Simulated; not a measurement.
# BaTiO3, first-principles data

BaTiO3:
```
CELL_PARAMETERS angstrom
      4.01947     0.00000     0.00000
      0.00000     4.01947     0.00000
      0.00000     0.00000     4.01947
ATOMIC_POSITIONS crystal
  Ba 0.50000 0.50000 0.50000
  Ti 0.00000 0.00000 0.00000
  O  0.50000 0.00000 0.00000
  O  0.00000 0.50000 0.00000
  O  0.00000 0.00000 0.50000
```

Space group Pm-3m (No. 221), cubic perovskite; conventional cell a = b = c = 4.0195 Å, α = β = γ = 90.00°.

Method: PBE in a plane-wave PAW code. Geometry: relaxed at this level of theory. Other levels are named where they apply.

**Cell and energy**

```yaml
volume_per_atom: 12.99 Å³
density: 5.96 g/cm³
Formation energy from the elements (no fitted shifts): -3.07 eV/atom
```

**Electronic structure**

```yaml
band_gap: 1.79 eV (indirect)
valence_band_maximum: at R
conduction_band_minimum: at Γ
smallest_direct_gap_on_the_standard_path: 1.90 eV
Electron effective mass, band 1 of 3 at the edge: 7.9 along [100], 0.94 along [110], 0.73 along [111] (mₑ)
Electron effective mass, band 2 of 3 at the edge: 0.42 along [100], 0.69 along [110], 0.56 along [111] (mₑ)
Electron effective mass, band 3 of 3 at the edge: 0.42 along [100], 0.42 along [110], 0.56 along [111] (mₑ)
Electron effective mass with spin–orbit coupling, band 1 of 2 at the edge: 1.2 along [100], 0.80 along [110], 0.66 along [111] (mₑ)
Electron effective mass with spin–orbit coupling, band 2 of 2 at the edge: 0.42 along [100], 0.49 along [110], 0.56 along [111] (mₑ)
Gap with spin–orbit coupling: 1.77 eV
```

**Mechanics**

```yaml
Bulk modulus (Birch–Murnaghan fit): 163 GPa
Pressure derivative B′: 4.5
```

Measured values beside these (the calculation is for a static lattice, so differences also hold thermal and zero-point effects unless the basis says static lattice):

| quantity | measured | PBE | basis and source |
|---|---|---|---|
| gap (eV) | 3.20 | 1.79 (1.77 with spin–orbit coupling) | temperature not stated; as given in Yu-ichiro Matsushita, Kazuma Nakamura, Atsushi Oshiyama, Physical Review B (2011), arXiv:1104.2769 |
| a (Å) | 4.001 | 4.019 | high temperature; as given in Yubo Zhang, Jianwei Sun, John P. Perdew et al., Physical review. B. (2017), arXiv:1702.04817 |
| B₀ (GPa) | 162 | 163 | temperature not stated; as given in Yu-ichiro Matsushita, Kazuma Nakamura, Atsushi Oshiyama, Physical Review B (2011), arXiv:1104.2769 |

This is a known high-temperature phase of the composition, computed here at zero pressure and temperature. The cell was relaxed with PBE under the symmetry of its start; whether a distortion lowers the energy is not shown. No spin polarisation was allowed. The references are the lowest solids computed at this level, not always the standard phases (solids in place of the gases). Spin–orbit coupling is left out wherever it is not named.

Potentials: the earlier of the program's two PAW sets.
